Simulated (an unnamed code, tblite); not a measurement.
## Band gap of chalcopyrite ZnGeP2: levels of theory against measurement

Reference value: 2.05 eV (measured, temperature not stated, not corrected to a static lattice, pseudodirect, sources range from 1.80 to 2.20; as tabulated in Rashkeev et al. (1999), arXiv:cond-mat/9809378).

```csv
level (code),value (eV),cell (Å³/atom),difference (eV)
GFN1-xTB (tblite),0.28,22.17,-1.77
GFN2-xTB (tblite),1.29,21.21,-0.76
IPEA1-xTB (tblite),0.46,21.21,-1.59
LDA+SOC (unnamed code),1.03 (indirect),19.96,-1.02
PBE+SOC (unnamed code),1.17 (indirect),19.96,-0.88
PBEsol+SOC (unnamed code),1.07 (indirect),19.96,-0.98
HSE06+SOC (unnamed code),1.84 (indirect),19.96,-0.21
```

Leaving aside GFN1-xTB, GFN2-xTB, IPEA1-xTB, which can be fitted to such values or carry a doubt: Closest of these to the reference: HSE06+SOC (-0.21 eV). Farthest off: LDA+SOC (-1.02 eV), PBEsol+SOC (-0.98 eV). Of these only HSE06+SOC lands within 0.5 eV.

Semilocal Kohn–Sham gaps run low as a rule, and all computed values are for a static lattice, while measured ones hold electron–phonon shifts unless said otherwise. Spin–orbit coupling is included only where a level's name says +SOC; with heavier elements it mostly lowers gaps and can invert bands.  GFN1-xTB, GFN2-xTB, IPEA1-xTB: the gap is read on the k mesh or supercell of the run alone and can be too large. GFN1-xTB, GFN2-xTB: the method was fitted mainly to molecules. IPEA1-xTB: this parameter set was refitted to ionisation energies, not structures. Values are at the measured cell (atoms relaxed with PBEsol); GFN1-xTB at the level's own relaxed cell; GFN2-xTB at the level's own relaxed cell; IPEA1-xTB at the level's own equilibrium cell. Cutoffs and k meshes differ between the levels. The unnamed code's density-functional and Hartree–Fock values are scalar-relativistic unless marked +SOC, with PAW data made under PBE.

Differences are worked out from the printed values.

The unnamed code is a quantum-chemistry and plane-wave program.
